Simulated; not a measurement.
A calculation on 1T (CdI2-type) ZrS2 returned lattice constant a 3.680 Å, lattice parameter c 5.933 Å, equilibrium volume per atom 23.20 Å³/atom.

For reference: lattice constant a 3.662 Å (measured, temperature not stated, not corrected to a static lattice; as tabulated in Björkman (2014), arXiv:1406.2436); lattice parameter c 5.805 Å (measured, temperature not stated, zero-point anharmonic expansion removed (computed with revB86b-DF2); no thermal correction; as tabulated in Björkman (2014), arXiv:1406.2436).

Which level of theory produced these numbers?
A) PBE
B) PBE-D4
C) r²SCAN
D) r²SCAN-D4

D, r²SCAN-D4

The others give: PBE 3.685 Å, 6.740 Å, 26.42 Å³/atom; r²SCAN 3.691 Å, 6.097 Å, 23.98 Å³/atom; PBE-D4 3.648 Å, 5.821 Å, 22.36 Å³/atom.

Unless a cell is named, each level is at its own relaxed cell (PBE 26.42, PBE-D4 22.36, r²SCAN 23.98, r²SCAN-D4 23.20 Å³/atom).

Caveats: the cell comes from a level without a dispersion term, which matters for the spacing of layers, chains or molecules (PBE, r²SCAN). The program's density-functional and Hartree–Fock values are scalar-relativistic unless marked +SOC, with PAW data made under PBE.
